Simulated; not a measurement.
# AlPNH (quintet): one geometry, many settings

What do other methods and options give for AlPNH (quintet) at this geometry, and how long do they take?

Program: an electronic-structure code, Gaussian basis. Level of theory: the settings change from run to run. These are calculated values, not measurements.

25 further runs of the same task are left out: 5 for a known fault of the program, 7 that didn't finish, 13 set aside as unsound or not needed.

### 1 The geometry

The geometry is a PBE0/def2-TZVP stationary point (not a proven minimum) of the parent state, kept for this charge and spin.

4 atoms, charge 0, spin multiplicity 5.

Atoms are counted from 1 here; the program's logs count them from 0.

Bond lengths: Al1–N3 1.841 Å, P2–N3 1.689 Å, N3–H4 1.016 Å. Angles: Al1–N3–P2 119.9°, Al1–N3–H4 124.3°, P2–N3–H4 115.8°.

### 2 MP2 on UHF/cc-pVDZ

in.yaml

```yaml
crystal:
  periodic: [false, false, false]
  atoms:
    - {symbol: Al, position_ang: [0.000000, 0.194411, 1.631818]}
    - {symbol: P, position_ang: [0.000000, 0.196128, -1.425444]}
    - {symbol: N, position_ang: [0.000000, -0.686115, 0.014898]}
    - {symbol: H, position_ang: [0.000000, -1.696652, -0.085591]}
basis:
  gaussian: {orbitals: cc-pVDZ}
magnetization: {spin_polarized: true, initial_magnetization: 4}
correlation: {method: mp2, electrons: valence}
output: {forces: true}
```

Launch:

```sh
> dft run in.yaml --threads 1 --pin off --events-out ev --progress --plain --max-ram 2393MiB
```

Log:

```text
Functional definition: HF
  name "HF"
  cite "Fock, Z. Phys. 61, 126 (1930) doi:10.1007/BF01340294"
  parent pbe
  exchange = exact_x
  correlation = 0
554 factors; integrals over basis functions are off by at most 1.4e-3 eV
mean field evaluation 1: about -17347.2793 eV, gradient 1.8e1 eV
mean field evaluation 2: about -17347.2857 eV, gradient 1.8e1 eV
mean field evaluation 4: about -17350.0460 eV, gradient 3.8e0 eV
mean field evaluation 8: about -17350.4103 eV, gradient 1.7e-1 eV
mean field evaluation 16: about -17350.0225 eV, gradient 3.1e-3 eV
mean field evaluation 32: about -17350.2054 eV, gradient 8.8e-1 eV
mean field evaluation 64: about -17350.0210 eV, gradient 3.5e-2 eV
mean field -17350.41075542 eV, -637.6158347308 hartree, gradient 8.0e-6 eV, S^2 6.025619; 10 other end points of the search recorded, 0 dependent functions left out
11 core orbitals not correlated: weight in the atoms' cores, before any rotation towards them, 1.000 or more for the frozen orbitals, at most 0.000 for the correlated occupied ones
reference -17350.41075542 eV, -637.6158347308 hartree; 9, 5 occupied and 35, 39 virtual orbitals, 554 factors
second order -7.37093577 eV of doubles, -0.00000000 eV of singles
the calculation of the forces begins
Total energy: -17357.78169119 eV, -637.8867116243 hartree
Atom 0 at     0.000000     0.194411     1.631818 Å, force    -0.000000    -0.395598     0.248610 eV/Å
Atom 1 at     0.000000     0.196128    -1.425444 Å, force    -0.000000     0.541374    -1.648063 eV/Å
Atom 2 at     0.000000    -0.686115     0.014898 Å, force     0.000000     0.270098     1.258403 eV/Å
Atom 3 at     0.000000    -1.696652    -0.085591 Å, force    -0.000000    -0.415873     0.141050 eV/Å
Dipole moment:    -0.000000    -0.156911     0.223770 e Å
```

Run time: 2.9 s. Hardware: 1 thread of Arm Neoverse V1, shared host.

From the report: ⟨S²⟩ of the determinant 6.026 (pure quintet: 6.00).

### 3 CCSD/cc-pVDZ

in.yaml, as its differences from that of step 2:

```diff
@@ -8,5 +8,7 @@
 basis:
-  gaussian: {orbitals: cc-pVDZ}
-magnetization: {spin_polarized: true, initial_magnetization: 4}
-correlation: {method: mp2, electrons: valence}
+  gaussian: {orbitals: cc-pVDZ, point_charges: [{charge: -1.00, position_ang: [3.247, -0.177, -0.532]}]}
+magnetization: {spin_polarized: false, initial_magnetization: 4}
+hamiltonian: {xc: {name: PBE0}}
+correlation: {method: ccsd, electrons: outside_noble_gas}
+scf: {lower_state_search: off}
 output: {forces: true}
```

The command is unchanged.

Log (excerpt; [...] marks lines left out):

```text
Functional definition: PBE0
  name "PBE0"
  cite "Adamo & Barone, J. Chem. Phys. 110, 6158 (1999) doi:10.1063/1.478522"
  cite "Perdew, Burke & Ernzerhof, Phys. Rev. Lett. 77, 3865 (1996) doi:10.1103/PhysRevLett.77.3865"
  parent pbe
[...]
554 factors; integrals over basis functions are off by at most 1.4e-3 eV
[...]
mean field -17379.96781623 eV, -638.7020366813 hartree, gradient 5.4e-6 eV, S^2 6.000000; 0 other end points of the search recorded, 0 dependent functions left out
11 core orbitals not correlated: weight in the atoms' cores, before any rotation towards them, 1.000 or more for the frozen orbitals, at most 0.000 for the correlated occupied ones
reference -17349.96406486 eV, -637.5994191557 hartree; 9, 5 occupied and 35, 39 virtual orbitals, 554 factors
second order -7.99691181 eV of doubles, -0.34222836 eV of singles
cycle   1  -8.25756566 eV  change    8.1e-2 eV  update   9.8e-2
[...]
cycle  20  -8.61550896 eV  change    2.5e-7 eV  update   2.2e-7
[...]
Total energy: -17358.57957382 eV, -637.9160332702 hartree
Atom 0 at     0.000000     0.194411     1.631818 Å, force     0.355770    -0.545194    -0.147616 eV/Å
Atom 1 at     0.000000     0.196128    -1.425444 Å, force     0.142150     0.500990    -1.544516 eV/Å
Atom 2 at     0.000000    -0.686115     0.014898 Å, force    -0.608124     0.295969     1.396808 eV/Å
Atom 3 at     0.000000    -1.696652    -0.085591 Å, force     0.297159    -0.265071     0.158923 eV/Å
Dipole moment:     0.354387    -0.168140     0.041151 e Å
Checks for a lower state left out: starts, cluster_reference, orbital_swaps, neighbouring_geometries, increment
```

It took 11 s on 1 thread of Arm Neoverse V1, shared host.

From the report: correlation -8.6155 eV; T1 0.020; largest double amplitude 0.03. The orbitals are Kohn-Sham ones, so correlation energy and T1 don't compare with those on Hartree-Fock orbitals.

### 4 HF/cc-pVDZ

in.yaml

```yaml
crystal:
  periodic: [false, false, false]
  atoms:
    - {symbol: Al, position_ang: [0.000000, 0.194411, 1.631818]}
    - {symbol: P, position_ang: [0.000000, 0.196128, -1.425444]}
    - {symbol: N, position_ang: [0.000000, -0.686115, 0.014898]}
    - {symbol: H, position_ang: [0.000000, -1.696652, -0.085591]}
basis:
  gaussian: {orbitals: cc-pVDZ}
magnetization: {spin_polarized: true, initial_magnetization: 4}
hamiltonian: {xc: hf}
scf: {lower_state_search: full}
output: {forces: true, orbitals: {seedname: orbitals}}
```

Same command.

Log (excerpt; [...] marks lines left out):

```text
Functional definition: HF
  name "HF"
  cite "Fock, Z. Phys. 61, 126 (1930) doi:10.1007/BF01340294"
  parent pbe
[...]
554 factors; integrals over basis functions are off by at most 1.4e-3 eV
[...]
mean field -17350.41075542 eV, -637.6158347308 hartree, gradient 2.1e-5 eV, S^2 6.025619; 7 other end points of the search recorded, 0 dependent functions left out
[...]
reference -17350.41075542 eV, -637.6158347308 hartree; 20, 16 occupied and 35, 39 virtual orbitals, 554 factors
Total energy: -17350.41075542 eV, -637.6158347308 hartree
Atom 0 at     0.000000     0.194411     1.631818 Å, force    -0.000000    -0.601364    -0.045479 eV/Å
Atom 1 at     0.000000     0.196128    -1.425444 Å, force    -0.000000     0.188609    -1.180203 eV/Å
Atom 2 at     0.000000    -0.686115     0.014898 Å, force     0.000000    -0.008642     1.022732 eV/Å
Atom 3 at     0.000000    -1.696652    -0.085591 Å, force     0.000000     0.421397     0.202950 eV/Å
Dipole moment:    -0.000000    -0.131583     0.297193 e Å
```

Run time: 2.4 s. Hardware: 1 thread of Arm Neoverse V1, shared host.

From the report: ⟨S²⟩ of the determinant 6.026 (pure quintet: 6.00).

### 5 CCSDT(Q) on UHF/6-31G

in.yaml, as its differences from that of step 4:

```diff
@@ -8,6 +8,5 @@
 basis:
-  gaussian: {orbitals: cc-pVDZ}
+  gaussian: {orbitals: 6-31G}
 magnetization: {spin_polarized: true, initial_magnetization: 4}
-hamiltonian: {xc: hf}
-scf: {lower_state_search: full}
-output: {forces: true, orbitals: {seedname: orbitals}}
+correlation: {method: ccsdt_q, electrons: valence}
+scf: {lower_state_search: light}
```

Same command.

Log (excerpt; [...] marks lines left out):

```text
Functional definition: HF
  name "HF"
  cite "Fock, Z. Phys. 61, 126 (1930) doi:10.1007/BF01340294"
  parent pbe
[...]
802 factors; integrals over basis functions are off by at most 1.6e-7 eV
[...]
mean field -17348.03833327 eV, -637.5286498249 hartree, gradient 2.4e-6 eV, S^2 6.013927; 12 other end points of the search recorded, 0 dependent functions left out
determinant -17348.03833327 eV, -637.5286498249 hartree, with singles and doubles -17352.61943262 eV, -637.6970021207 hartree
determinant -17347.59768014 eV, -637.5124561212 hartree, with singles and doubles -17352.06010882 eV, -637.6764473502 hartree
determinant -17345.16845103 eV, -637.4231835979 hartree, with singles and doubles -17349.33485436 eV, -637.5762960964 hartree
determinant -17345.12694685 eV, -637.4216583474 hartree, with singles and doubles -17350.07948553 eV, -637.6036607869 hartree
determinant -17345.08181141 eV, -637.4199996506 hartree, with singles and doubles -17349.22236361 eV, -637.5721621372 hartree
determinant -17344.72781590 eV, -637.4069905556 hartree, with singles and doubles -17349.64337295 eV, -637.5876339453 hartree
11 core orbitals not correlated: weight in the atoms' cores, before any rotation towards them, 1.000 or more for the frozen orbitals, at most 0.000 for the correlated occupied ones
reference -17348.03833327 eV, -637.5286498249 hartree; 9, 5 occupied and 17, 21 virtual orbitals, 802 factors
second order -4.18059886 eV of doubles, -0.00000000 eV of singles
cycle   1  -4.27346279 eV  change   -9.3e-2 eV  update   9.4e-2
[...]
cycle  21  -4.72615199 eV  change   -2.6e-7 eV  update   4.0e-7
perturbative correction -0.01713245 eV, -0.0006296061 hartree
Total energy: -17352.78161771 eV, -637.7029623131 hartree
```

Wall time 15 s (1 thread of Arm Neoverse V1, shared host).

From the report: ⟨S²⟩ of the determinant 6.014 (pure quintet: 6.00); correlation -4.7433 eV; T1 0.029; largest double amplitude 0.05.

### 6 BCCD(T) on UHF/cc-pVDZ

in.yaml, as its differences from that of step 5:

```diff
@@ -8,5 +8,6 @@
 basis:
-  gaussian: {orbitals: 6-31G}
+  gaussian: {orbitals: cc-pVDZ, point_charges: [{charge: 0.50, position_ang: [3.472, -0.345, 0.435]}]}
 magnetization: {spin_polarized: true, initial_magnetization: 4}
-correlation: {method: ccsdt_q, electrons: valence}
-scf: {lower_state_search: light}
+correlation: {method: bccd_t, electrons: outside_noble_gas}
+accuracy: high
+output: {forces: true}
```

Launched as before.

Log (excerpt; [...] marks lines left out):

```text
Functional definition: HF
  name "HF"
  cite "Fock, Z. Phys. 61, 126 (1930) doi:10.1007/BF01340294"
  parent pbe
[...]
1204 factors; integrals over basis functions are off by at most 3.9e-9 eV
[...]
mean field -17350.39643075 eV, -637.6153083090 hartree, gradient 2.3e-8 eV, S^2 6.025775; 10 other end points of the search recorded, 0 dependent functions left out
determinant -17350.39643075 eV, -637.6153083090 hartree, with singles and doubles -17358.48200518 eV, -637.9124476888 hartree
determinant -17350.26699873 eV, -637.6105517698 hartree, with singles and doubles -17358.26589608 eV, -637.9045058258 hartree
determinant -17347.71448438 eV, -637.5167485977 hartree, with singles and doubles -17355.45957026 eV, -637.8013752540 hartree
determinant -17347.48804832 eV, -637.5084272259 hartree, with singles and doubles -17355.32347400 eV, -637.7963738087 hartree
[...]
11 core orbitals not correlated: weight in the atoms' cores, before any rotation towards them, 1.000 or more for the frozen orbitals, at most 0.000 for the correlated occupied ones
reference -17350.39643075 eV, -637.6153083090 hartree; 9, 5 occupied and 35, 39 virtual orbitals, 1204 factors
second order -7.38253472 eV of doubles, -0.00000000 eV of singles
cycle   1  -8.05491160 eV  change    3.2e-2 eV  update   1.4e-2
[...]
cycle  28  -8.06159558 eV  change   2.6e-10 eV  update  9.9e-10
perturbative correction -0.30439221 eV, -0.0111862075 hartree
[...]
Total energy: -17358.76241854 eV, -637.9227526897 hartree
Atom 0 at     0.000000     0.194411     1.631818 Å, force    -0.135525    -0.289269     0.503278 eV/Å
Atom 1 at     0.000000     0.196128    -1.425444 Å, force    -0.017470     0.701813    -1.931720 eV/Å
Atom 2 at     0.000000    -0.686115     0.014898 Å, force     0.312313     0.135914     1.340222 eV/Å
Atom 3 at     0.000000    -1.696652    -0.085591 Å, force    -0.135313    -0.546674     0.143074 eV/Å
Dipole moment:    -0.190419    -0.138135     0.145191 e Å
```

Wall time 54 s (1 thread of Arm Neoverse V1, shared host); peak memory 0.48 GiB.

From the report: ⟨S²⟩ of the determinant 6.026 (pure quintet: 6.00); correlation -8.3660 eV; largest double amplitude 0.04.

### 7 The runs in one table

Where basis and cores are those of an earlier UCCSDT(Q)/cc-pVDZ run (-17358.8130 eV), and the state is the same kind, the miss against it is given.

| level | correlated | functions | energy (eV) | from UCCSDT(Q) (meV) | time |
| --- | --- | --- | --- | --- | --- |
| MP2 on UHF/cc-pVDZ | valence | 55 | -17357.7817 | 1031.3 | 2.9 s |
| CCSD/cc-pVDZ (beside a point charge, on PBE0 orbitals) | outside noble gas | 55 | -17358.5796 |  | 11 s |
| HF/cc-pVDZ |  | 55 | -17350.4108 | 8402.2 | 2.4 s |
| CCSDT(Q) on UHF/6-31G | valence | 37 | -17352.7816 |  | 15 s |
| BCCD(T) on UHF/cc-pVDZ (beside a point charge) | outside noble gas | 55 | -17358.7624 |  | 54 s |

### 8 Summary of results

| quantity | value |
| --- | --- |
| runs | 5 |
| quickest | HF/cc-pVDZ, 2.4 s |
| slowest | BCCD(T) on UHF/cc-pVDZ (beside a point charge), 54 s |

What this shows: Total energies in different bases, with other cores or another treatment of relativity can't be set against each other. BCCD(T) on UHF/cc-pVDZ (beside a point charge) took 23 times as long as HF/cc-pVDZ; the jobs differ in more than the method. Hartree-Fock, CASSCF and CASCI lack dynamic correlation by design.
